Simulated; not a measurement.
**CH3FS: inputs that go wrong**

3 inputs were typed for CH3FS. Each is run as it stands; the log then has to tell whether the result can be used.

The runs use an electronic-structure code, Gaussian basis; the settings change from run to run.

### 1 The molecule

The structure was relaxed beforehand with PBE0-D4 in a triple-zeta def2 set.

SMILES `FCS`, 6 atoms, charge 0, spin multiplicity 1.

Atoms are counted from 1 here; the program's logs count them from 0.

Bond lengths: F1–C2 1.375 Å, C2–S3 1.789 Å, C2–H4 1.090 Å, C2–H5 1.092 Å, S3–H6 1.343 Å. Angles: F1–C2–S3 113.1°, F1–C2–H4 108.1°, F1–C2–H5 108.5°, S3–C2–H4 110.8°, S3–C2–H5 106.3°, H4–C2–H5 110.1°, C2–S3–H6 96.6°.

### 2 Input 1

Contents of in.yaml:

```yaml
crystal:
  periodic: [false, false, false]
  atoms:
    - {symbol: F, position_ang: [1.434676, 0.210119, -3.057117]}
    - {symbol: C, position_ang: [-0.034244, -0.859788, -0.639520]}
    - {symbol: S, position_ang: [-1.745523, 1.965016, 1.499633]}
    - {symbol: H, position_ang: [1.525399, -2.105956, 0.690099]}
    - {symbol: H, position_ang: [-1.805006, -2.295791, -1.396901]}
    - {symbol: H, position_ang: [0.717094, 2.945600, 2.802383]}
basis:
  gaussian: {orbitals: def2-TZVP}
hamiltonian: {xc: {name: PBEsol}}
output: {forces: true}
```

The run is started by

```bash
$ dft run in.yaml --threads 2 --pin off --events-out ev --progress --plain --max-ram 4352MiB
```

What it wrote, cut to the lines that bear on the results:

```text
Functional definition: PBEsol
  name "PBEsol"
  cite "Perdew et al., Phys. Rev. Lett. 100, 136406 (2008) doi:10.1103/PhysRevLett.100.136406"
  cite "Perdew, Burke & Ernzerhof, Phys. Rev. Lett. 77, 3865 (1996) doi:10.1103/PhysRevLett.77.3865"
  parent pbesol
[...]
729 factors; their error is unknown
[...]
mean field -14578.89444396 eV, -535.7644888858 hartree, gradient 1.0e-6 eV, S^2 0.000000; 10 other end points of the search recorded, 0 dependent functions left out
[...]
reference -14578.89448543 eV, -535.7644904101 hartree; 17, 17 occupied and 100, 100 virtual orbitals, 729 factors
Total energy: -14578.89448543 eV, -535.7644904101 hartree
Atom 0 at     1.434676     0.210119    -3.057117 Å, force    -0.494486    -0.389655     0.821557 eV/Å
Atom 1 at    -0.034244    -0.859788    -0.639520 Å, force     0.097148    -1.421641    -0.054455 eV/Å
Atom 2 at    -1.745523     1.965016     1.499633 Å, force     1.507506     0.184520     0.439435 eV/Å
Atom 3 at     1.525399    -2.105956     0.690099 Å, force    -1.215335     1.008530    -1.075789 eV/Å
Atom 4 at    -1.805006    -2.295791    -1.396901 Å, force     1.409641     1.147350     0.567745 eV/Å
Atom 5 at     0.717094     2.945600     2.802383 Å, force    -1.304474    -0.529105    -0.698493 eV/Å
Dipole moment:    -0.388740    -0.260130     1.077158 e Å
```

It took 6 s on 2 threads of Arm Neoverse V1, shared host.

Diagnosis: The run converged, but a converged run isn't a right one. The geometry is stretched to more than twice its size. The shortest distance is 2.40 Å (C2–H4), against 1.09 Å in the relaxed molecule. Its energy is no property of the relaxed molecule. Fix: use the relaxed coordinates.

### 3 Input 2

Contents of in.yaml:

```yaml
crystal:
  periodic: [false, false, false]
  atoms:
    - {symbol: F, position_ang: [1.434676, 0.210119, -3.057117]}
    - {symbol: C, position_ang: [-0.034244, -0.859788, -0.639520]}
    - {symbol: S, position_ang: [-1.745523, 1.965016, 1.499633]}
    - {symbol: H, position_ang: [1.525399, -2.105956, 0.690099]}
    - {symbol: H, position_ang: [-1.805006, -2.295791, -1.396901]}
    - {symbol: H, position_ang: [0.717094, 2.945600, 2.802383]}
basis:
  gaussian: {orbitals: "6-31++G**", final_grid: {core_spheres: 5, valence_spheres: 4, degree: 11}}
magnetization: {spin_polarized: true, initial_magnetization: 0}
hamiltonian: {xc: {name: wB97M-V}}
```

Same command.

What it wrote, cut to the lines that bear on the results:

```text
Functional definition: wB97M-V
  name "wB97M-V"
  cite "Mardirossian & Head-Gordon, J. Chem. Phys. 144, 214110 (2016) doi:10.1063/1.4952647"
  cite "Becke, J. Chem. Phys. 107, 8554 (1997) doi:10.1063/1.475007"
  cite "Vydrov & Van Voorhis, J. Chem. Phys. 133, 244103 (2010) doi:10.1063/1.3521275"
  # Of w^i u^j: cxij and so on, Table III.
[...]
  gx(w, u) = 1 - cx + cx01*u + cx10*w
  gss(w, u) = css00 + css04*u^4 + css10*w + css20*w^2 + css43*w^4*u^3
  gos(w, u) = cos00 + cos10*w + (cos20 + cos21*u)*w^2 + (cos60 + cos61*u)*w^6
[...]
      + integral(e_c_pw_mod_opposite_spin*gos(b97_w_opposite, b97_u_opposite)) + vv10(b, c)
676 factors; integrals over basis functions are off by at most 4.6e-4 eV
193 factors; integrals over basis functions are off by at most 4.0e-5 eV
[...]
mean field -14615.73498381 eV, -537.1183537538 hartree, gradient 6.8e-6 eV, S^2 3.438212; 12 other end points of the search recorded, 0 dependent functions left out
reference -14615.73506548 eV, -537.1183567553 hartree; 17, 17 occupied and 62, 62 virtual orbitals, 676 factors
Total energy: -14615.73506548 eV, -537.1183567553 hartree
```

Wall time 81 s (2 threads of Arm Neoverse V1, shared host).

What is wrong: It ended without an error, which proves nothing about the input. The geometry is stretched to more than twice its size. The shortest distance is 2.40 Å (C2–H4), against 1.09 Å in the relaxed molecule. Its energy is no property of the relaxed molecule. To mend it, use the relaxed coordinates.

### 4 Input 3

Contents of in.yaml:

```yaml
crystal:
  periodic: [true, true, true]
  atoms:
    - {symbol: F, position_ang: [0.652125, 0.095509, -1.389599]}
    - {symbol: C, position_ang: [-0.015566, -0.390813, -0.290691]}
    - {symbol: S, position_ang: [-0.793419, 0.893189, 0.681652]}
    - {symbol: H, position_ang: [0.693363, -0.957253, 0.313682]}
    - {symbol: H, position_ang: [-0.820457, -1.043541, -0.634955]}
    - {symbol: H, position_ang: [0.325952, 1.338909, 1.273811]}
basis:
  gaussian: {orbitals: 6-31G, fitting: {mean_field: def2-universal-jkfit}}
hamiltonian: {xc: {name: PBEsol}}
scf: {lower_state_search: light}
output: {forces: true}
```

Same command.

What it wrote:

```text
Error: YAML parse error: error: line 2 column 3: crystal: missing field `lattice` (a structure is typed as `lattice` and `atoms`, a molecule's as `atoms` in Å alone, or read from a run's directory, `checkpoint`)
 --> <input>:2:3
  |
1 | crystal:
2 |   periodic: [true, true, true]
  |   ^ crystal: missing field `lattice` (a structure is typed as `lattice` and `atoms`, a molecule's as `atoms` in Å alone, or read from a run's directory, `checkpoint`)
3 |   atoms:
4 |     - {symbol: F, position_ang: [0.652125, 0.095509, -1.389599]}
  |
```

It took 0.05 s on 2 threads of Arm Neoverse V1, shared host.

Diagnosis: Refused before any calculation. The molecule is marked periodic without a cell. To mend it, set periodic to false, or give a lattice.

### 5 How the tries ended

```
input              level      ended                                                  cause    time
    1   PBEsol/def2-TZVP  converged  the geometry is stretched to more than twice its size     6 s
    2  wB97M-V/6-31++G**  converged  the geometry is stretched to more than twice its size    81 s
    3       PBEsol/6-31G    refused         the molecule is marked periodic without a cell  0.05 s
```

In words: 2 converged, 1 refused. A refusal costs next to no computing time. The dangerous case is the input that converges on a wrong geometry, charge, spin, basis or grid: often only a look at the input shows it.
